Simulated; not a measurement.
### Question
Rb (bcc (W type), space group No. 229) is relaxed with the unnamed program at the PBEsol level (PAW). What lattice parameters of the conventional cell result?

### Answer
a = 5.573 Å.

Measured, for comparison: a (Å) 5.576 [static lattice; 0 K; as given in Gábor I. Csonka, John P. Perdew, Adrienn Ruzsinszky et al., Physical Review B (2009), arXiv:0903.4037] against 5.573. The calculation is for a static lattice.

Space group Im-3m (bcc (W type)). The PBEsol relaxation kept the symmetry of its start.

Potentials: the later of the program's two PAW sets.
